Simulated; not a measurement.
# CHB (triplet): the correlation ladder at distance B1–C2 = 2.344 Å, 6-31G, part 2 of 2

Gaussian basis; 6-31G, core rule «outside noble gas», up to 2 orbitals frozen. Earlier steps stand in the parts before.

### Step 12. CASSCF and MRCISD+Q, 4 electrons in 4 orbitals

in.yaml

```yaml
crystal:
  periodic: [false, false, false]
  atoms:
    - {symbol: B, position_ang: [0.000000, 0.000000, 0.388429]}
    - {symbol: C, position_ang: [0.000000, 0.000000, -1.955571]}
    - {symbol: H, position_ang: [0.000000, 0.000000, 1.567141]}
basis:
  gaussian: {orbitals: 6-31G}
magnetization: {spin_polarized: false, initial_magnetization: 2}
correlation: {method: fic_mrcisd_q, electrons: outside_noble_gas, active_space: {window: {electrons: 4, orbitals: 4}}}
```

Command:

```sh
> dft run in.yaml --threads 1 --pin off --events-out ev --progress --plain --max-ram 2393MiB
```

What it wrote (excerpt; [...] marks lines left out):

```text
Functional definition: HF
  name "HF"
  cite "Fock, Z. Phys. 61, 126 (1930) doi:10.1007/BF01340294"
  parent pbe
[...]
285 factors; integrals over basis functions are off by at most 2.5e-4 eV
[...]
mean field -1709.00748557 eV, -62.8048666877 hartree, gradient 2.5e-6 eV, S^2 2.000000; 7 other end points of the search recorded, 0 dependent functions left out
reference -1709.00748557 eV, -62.8048666877 hartree; 7, 5 occupied and 13, 15 virtual orbitals, 285 factors
state -1709.39763374 eV, -62.8192043686 hartree
contracted CI cycle   1: correlation 0.00000000 eV, 0.0000000000 hartree, residual 9.86e0 eV
contracted CI cycle   2: correlation -2.23430743 eV, -0.0821092837 hartree, residual 2.49e0 eV
contracted CI cycle   3: correlation -2.44684723 eV, -0.0899199773 hartree, residual 1.30e0 eV
contracted CI cycle   4: correlation -2.51035427 eV, -0.0922538180 hartree, residual 7.72e-1 eV
[...]
contracted CI cycle   6: correlation -3.02489748 eV, -0.1111629319 hartree, residual 1.18e-1 eV
contracted CI cycle   7: correlation -3.02535518 eV, -0.1111797522 hartree, residual 5.69e-2 eV
contracted CI cycle   8: correlation -3.02548472 eV, -0.1111845129 hartree, residual 2.73e-2 eV
contracted CI cycle   9: correlation -3.02551175 eV, -0.1111855062 hartree, residual 1.35e-2 eV
contracted CI cycle  10: correlation -3.02551737 eV, -0.1111857126 hartree, residual 7.00e-3 eV
contracted CI cycle  11: correlation -3.02551878 eV, -0.1111857644 hartree, residual 3.56e-3 eV
contracted CI cycle  12: correlation -3.02551914 eV, -0.1111857776 hartree, residual 1.52e-3 eV
contracted CI cycle  13: correlation -3.02551920 eV, -0.1111857799 hartree, residual 6.46e-4 eV
state -1708.22569960 eV, -62.7761365834 hartree; corrected -1711.68296163 eV, -62.9031886197 hartree
state -1709.39763374 eV, -62.8192043686 hartree; corrected -1712.34517531 eV, -62.9275245236 hartree
Total energy: -1712.34517531 eV, -62.9275245236 hartree
```

Run time: 1.2 s. Hardware: 1 thread of Arm Neoverse V1, shared host.

From the report: 10 determinants; active occupations 1.96, 1.00, 1.00, 0.04.

### Step 13. CASSCF and NEVPT2, 4 electrons in 4 orbitals

Changes to in.yaml since step 12:

```diff
@@ -9,2 +9,2 @@
 magnetization: {spin_polarized: false, initial_magnetization: 2}
-correlation: {method: fic_mrcisd_q, electrons: outside_noble_gas, active_space: {window: {electrons: 4, orbitals: 4}}}
+correlation: {method: sc_nevpt2, electrons: outside_noble_gas, active_space: {window: {electrons: 4, orbitals: 4}}}
```

Launched as before.

What it wrote (excerpt; [...] marks lines left out):

```text
Functional definition: HF
  name "HF"
  cite "Fock, Z. Phys. 61, 126 (1930) doi:10.1007/BF01340294"
  parent pbe
[...]
285 factors; integrals over basis functions are off by at most 2.5e-4 eV
[...]
mean field -1709.00748557 eV, -62.8048666877 hartree, gradient 2.5e-6 eV, S^2 2.000000; 7 other end points of the search recorded, 0 dependent functions left out
reference -1709.00748557 eV, -62.8048666877 hartree; 7, 5 occupied and 13, 15 virtual orbitals, 285 factors
state -1709.39763374 eV, -62.8192043686 hartree
state -1709.39763374 eV, -62.8192043686 hartree; corrected -1711.06531180 eV, -62.8804904069 hartree
state -1709.37819364 eV, -62.8184899581 hartree
state -1709.37819364 eV, -62.8184899581 hartree; corrected -1710.98219986 eV, -62.8774360994 hartree
state -1709.39763374 eV, -62.8192043686 hartree; corrected -1711.06531180 eV, -62.8804904069 hartree
state -1708.22569960 eV, -62.7761365834 hartree
state -1708.22569960 eV, -62.7761365834 hartree; corrected -1710.50175500 eV, -62.8597800764 hartree
state -1709.39763374 eV, -62.8192043686 hartree; corrected -1711.06531180 eV, -62.8804904069 hartree
Total energy: -1711.06531180 eV, -62.8804904069 hartree
```

It took 0.57 s on 1 thread of Arm Neoverse V1, shared host.

From the report: 10 determinants; active occupations 1.96, 1.00, 1.00, 0.04.

### Step 14. CASSCF and MRCISD+Q, 8 electrons in 9 orbitals

Changes to in.yaml since step 13:

```diff
@@ -9,2 +9,2 @@
 magnetization: {spin_polarized: false, initial_magnetization: 2}
-correlation: {method: sc_nevpt2, electrons: outside_noble_gas, active_space: {window: {electrons: 4, orbitals: 4}}}
+correlation: {method: fic_mrcisd_q, electrons: outside_noble_gas, active_space: {window: {electrons: 8, orbitals: 9}, shells: [{species: B, l: s, shell: 2}, {species: B, l: p, shell: 2}, {species: C, l: s, shell: 2}, {species: C, l: p, shell: 2}, {species: H, l: s, shell: 1}]}}
```

Launched as before.

What it wrote (excerpt; [...] marks lines left out):

```text
Functional definition: HF
  name "HF"
  cite "Fock, Z. Phys. 61, 126 (1930) doi:10.1007/BF01340294"
  parent pbe
[...]
442 factors; integrals over basis functions are off by at most 9.5e-8 eV
[...]
mean field -1709.00750682 eV, -62.8048674687 hartree, gradient 2.5e-6 eV, S^2 2.000000; 7 other end points of the search recorded, 0 dependent functions left out
reference -1709.00750682 eV, -62.8048674687 hartree; 7, 5 occupied and 13, 15 virtual orbitals, 442 factors
state -1711.30478888 eV, -62.8892910274 hartree
contracted CI cycle   1: correlation 0.00000000 eV, 0.0000000000 hartree, residual 7.16e0 eV
contracted CI cycle   2: correlation -0.98867366 eV, -0.0363330867 hartree, residual 1.67e0 eV
contracted CI cycle   3: correlation -1.03884040 eV, -0.0381766807 hartree, residual 3.45e-1 eV
contracted CI cycle   4: correlation -1.04093860 eV, -0.0382537880 hartree, residual 8.74e-2 eV
contracted CI cycle   5: correlation -1.04106792 eV, -0.0382585403 hartree, residual 2.13e-2 eV
contracted CI cycle   6: correlation -1.04107598 eV, -0.0382588366 hartree, residual 5.14e-3 eV
contracted CI cycle   7: correlation -1.04107645 eV, -0.0382588540 hartree, residual 1.11e-3 eV
state -1711.30478888 eV, -62.8892910274 hartree; corrected -1712.36975257 eV, -62.9284277209 hartree
Total energy: -1712.36975257 eV, -62.9284277209 hartree
Checks for a lower state left out: starts, orbital_swaps
```

Wall time 4.3 s (1 thread of Arm Neoverse V1, shared host); peak memory 0.31 GiB.

From the report: 3,880 determinants; active occupations 1.97, 1.96, 1.83, 0.94, 0.94, 0.14, 0.10, 0.10, 0.02.

### Step 15. CASSCF and NEVPT2, 8 electrons in 9 orbitals

in.yaml

```yaml
crystal:
  periodic: [false, false, false]
  atoms:
    - {symbol: B, position_ang: [0.000000, 0.000000, 0.388429]}
    - {symbol: C, position_ang: [0.000000, 0.000000, -1.955571]}
    - {symbol: H, position_ang: [0.000000, 0.000000, 1.567141]}
basis:
  gaussian: {orbitals: 6-31G}
magnetization: {spin_polarized: false, initial_magnetization: 2}
correlation: {method: sc_nevpt2, electrons: outside_noble_gas, active_space: {window: {electrons: 8, orbitals: 9}, shells: [{species: B, l: s, shell: 2}, {species: B, l: p, shell: 2}, {species: C, l: s, shell: 2}, {species: C, l: p, shell: 2}, {species: H, l: s, shell: 1}]}}
```

Same command.

What it wrote (excerpt; [...] marks lines left out):

```text
Functional definition: HF
  name "HF"
  cite "Fock, Z. Phys. 61, 126 (1930) doi:10.1007/BF01340294"
  parent pbe
[...]
442 factors; integrals over basis functions are off by at most 9.5e-8 eV
[...]
mean field -1709.00750682 eV, -62.8048674687 hartree, gradient 2.5e-6 eV, S^2 2.000000; 7 other end points of the search recorded, 0 dependent functions left out
reference -1709.00750682 eV, -62.8048674687 hartree; 7, 5 occupied and 13, 15 virtual orbitals, 442 factors
state -1711.30478888 eV, -62.8892910274 hartree
state -1711.30478888 eV, -62.8892910274 hartree; corrected -1712.05588606 eV, -62.9168933397 hartree
Total energy: -1712.05588606 eV, -62.9168933397 hartree
Checks for a lower state left out: starts, orbital_swaps
```

Wall time 3.1 s (1 thread of Arm Neoverse V1, shared host).

From the report: 3,880 determinants; active occupations 1.97, 1.96, 1.83, 0.94, 0.94, 0.14, 0.10, 0.10, 0.02.

### Step 16. Full CI

in.yaml

```yaml
crystal:
  periodic: [false, false, false]
  atoms:
    - {symbol: B, position_ang: [0.000000, 0.000000, 0.388429]}
    - {symbol: C, position_ang: [0.000000, 0.000000, -1.955571]}
    - {symbol: H, position_ang: [0.000000, 0.000000, 1.567141]}
basis:
  gaussian: {orbitals: 6-31G}
magnetization: {spin_polarized: false, initial_magnetization: 2}
correlation: {method: fci, electrons: outside_noble_gas}
```

The command is unchanged.

What it wrote (excerpt; [...] marks lines left out):

```text
Functional definition: HF
  name "HF"
  cite "Fock, Z. Phys. 61, 126 (1930) doi:10.1007/BF01340294"
  parent pbe
[...]
442 factors; integrals over basis functions are off by at most 9.5e-8 eV
[...]
mean field -1709.00750682 eV, -62.8048674687 hartree, gradient 2.5e-6 eV, S^2 2.000000; 7 other end points of the search recorded, 0 dependent functions left out
[...]
determinant -1709.00750682 eV, -62.8048674687 hartree, with singles and doubles -1712.12395247 eV, -62.9193947339 hartree
determinant -1707.33019897 eV, -62.7432275422 hartree, with singles and doubles -1710.85397434 eV, -62.8727238986 hartree
2 core orbitals not correlated: weight in the atoms' cores, before any rotation towards them, 1.000 or more for the frozen orbitals, at most 0.000 for the correlated occupied ones
reference -1709.00750682 eV, -62.8048674687 hartree; 5, 3 occupied and 13, 15 virtual orbitals, 442 factors
state -1712.37879884 eV, -62.9287601654 hartree
Total energy: -1712.37879884 eV, -62.9287601654 hartree
```

It took 26 s on 1 thread of Arm Neoverse V1, shared host; peak memory 0.36 GiB.

From the report: 2,340,352 determinants, symmetry A2.

### Step 17. How many determinants matter

Natural occupations of the FCI state about the gap (report; correlated orbitals 1 to 10): 1.963, 1.953, 1.827, 0.939, 0.939, 0.140, 0.093, 0.093, 0.020, 0.010. The count of effectively unpaired electrons, Σ n²(2 − n)², is 2.23; a single determinant of this spin has 2.

### Step 18. All levels against the top one

The yardstick is full CI for this spin, exact in this basis with these frozen cores. Rows without a time come out of other runs: HF, MP2 and CCSD of CCSD(T), CCSDT of CCSDT(Q), CASSCF and MRCISD of the multireference runs.

Differences are taken before rounding.

| method | energy from the lowest RHF (kJ/mol) | from FCI (kJ/mol) | time |
| --- | --- | --- | --- |
| RHF | 0.0 | +325.3 |  |
| UHF | -10.0 | +315.3 |  |
| RMP2 | -190.2 | +135.0 |  |
| UMP2 | -182.4 | +142.9 |  |
| CISD | -279.1 | +46.1 | 0.75 s |
| RCCSD | -302.3 | +23.0 |  |
| UCCSD | -300.8 | +24.4 |  |
| RCCSD(T) | -316.0 | +9.3 | 1.1 s |
| UCCSD(T) | -315.2 | +10.1 | 1.7 s |
| BCCD(T) | -310.1 | +15.2 | 1.2 s |
| RCCSDT | -325.0 | +0.3 |  |
| UCCSDT | -325.0 | +0.3 |  |
| CISDTQ | -323.6 | +1.7 | 6 s |
| RCCSDT(Q) | -327.3 | -2.1 | 3.5 s |
| UCCSDT(Q) | -328.3 | -3.1 | 4.2 s |
| RCCSDTQ | -325.3 | -0.1 | 32 s |
| UCCSDTQ | -325.4 | -0.1 | 44 s |
| CASSCF pair | -37.6 | +287.6 |  |
| NEVPT2 pair | -198.6 | +126.7 | 0.57 s |
| MRCISD pair | -283.3 | +42.0 |  |
| MRCISD+Q pair | -322.0 | +3.2 | 1.2 s |
| CASSCF valence | -221.7 | +103.6 |  |
| NEVPT2 valence | -294.1 | +31.2 | 3.1 s |
| MRCISD valence | -322.1 | +3.2 |  |
| MRCISD+Q valence | -324.4 | +0.9 | 4.3 s |
| FCI | -325.3 | 0 | 26 s |

Among the levels timed on like hardware and quicker than the yardstick, those that no quicker one beats, quickest first: NEVPT2 pair (0.57 s, +126.7 kJ/mol); CISD (0.75 s, +46.1 kJ/mol); RCCSD(T) (1.1 s, +9.3 kJ/mol); MRCISD+Q pair (1.2 s, +3.2 kJ/mol); RCCSDT(Q) (3.5 s, -2.1 kJ/mol); MRCISD+Q valence (4.3 s, +0.9 kJ/mol).


### Step 19. What came out

This closing draws on all 2 parts.

| quantity | value |
| --- | --- |
| FCI below the RHF energy | -3.3713 eV |
| RMP2 from FCI | +135.0 kJ/mol |
| UMP2 from FCI | +142.9 kJ/mol |
| RCCSD from FCI | +23.0 kJ/mol |
| RCCSD(T) from FCI | +9.3 kJ/mol |
| UCCSD(T) from FCI | +10.1 kJ/mol |
| RCCSDT(Q) from FCI | -2.1 kJ/mol |
| UCCSDT(Q) from FCI | -3.1 kJ/mol |
| NEVPT2 pair from FCI | +126.7 kJ/mol |
| MRCISD+Q pair from FCI | +3.2 kJ/mol |
| NEVPT2 valence from FCI | +31.2 kJ/mol |
| levels within 1 kcal/mol (43 meV) | RCCSDT, UCCSDT, CISDTQ, RCCSDT(Q), UCCSDT(Q), RCCSDTQ, UCCSDTQ, MRCISD+Q pair, MRCISD valence, MRCISD+Q valence |
| T1 diagnostic | 0.093 |
| effectively unpaired electrons | 2.23 |

In words: RCCSD(T) misses by +9.3 kJ/mol, 2.8 % of the correlation energy. The occupations show some static correlation. Of the multireference levels listed MRCISD+Q valence comes nearest in total energy (+0.9 kJ/mol), which doesn't show that its space is the better one. These misses are within one basis, not against nature; the frozen cores of restricted and unrestricted runs differ, which can shift their rows.

MRCISD+Q valence reaches 0.9 kJ/mol from the reference in 4.3 s, where FCI took 26 s; the quickest level in the cost chart, NEVPT2 pair, takes 0.57 s and misses by 126.7 kJ/mol.
